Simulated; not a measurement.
## Property card for YGa$_{2}$

YGa₂:
```
YGa2
1.0
    4.21524     0.00000     0.00000
   -2.10762     3.65050     0.00000
    0.00000     0.00000     4.12095
Ga Y
2 1
Direct
  0.33333   0.66667   0.50000
  0.66667   0.33333   0.50000
  0.00000   0.00000   0.00000
```

Space group P6/mmm (No. 191); conventional cell a = b = 4.2152 Å, c = 4.1209 Å, α = β = 90.00°, γ = 120.00°.

Method: the unnamed program at the PBE level (PAW). Geometry: relaxed at this level of theory. Other levels are named where they apply.

Cell and energy:

- Volume per atom = 21.14 Å³
- Density = 5.98 g/cm³
- Formation energy from the elements (no fitted shifts) = -0.67 eV/atom

Electronic structure:

Electronic character: metallic (no gap)
Density of states at the Fermi level: 0.41 states/eV per atom (mean over ±0.08 eV)

Measured values beside these (the calculation is for a static lattice, so differences also hold thermal and zero-point effects unless the basis says static lattice):

| quantity | measured | PBE | basis and source |
|---|---|---|---|
| ΔH_f (eV/atom) | -0.71 | -0.67 | room temperature; 298 K; as given in Amanda Wang, Ryan Kingsbury, Matthew McDermott et al., Scientific Reports (2021), doi:10.1038/s41598-021-94550-5 |

The workflow started from an entry of the Crystallography Open Database (COD). Whether it is the stable phase at ambient conditions was not checked. Symmetry was held in the PBE relaxation; whether a distortion lowers the energy is not shown. No spin polarisation was allowed. Axis ratios of metals converge slowly with the k-mesh, so a and c are less sure than the volume. The references are the lowest solids computed at this level, not always the standard phases. Spin–orbit coupling is left out wherever it is not named.

Potentials: the later of the program's two PAW sets.
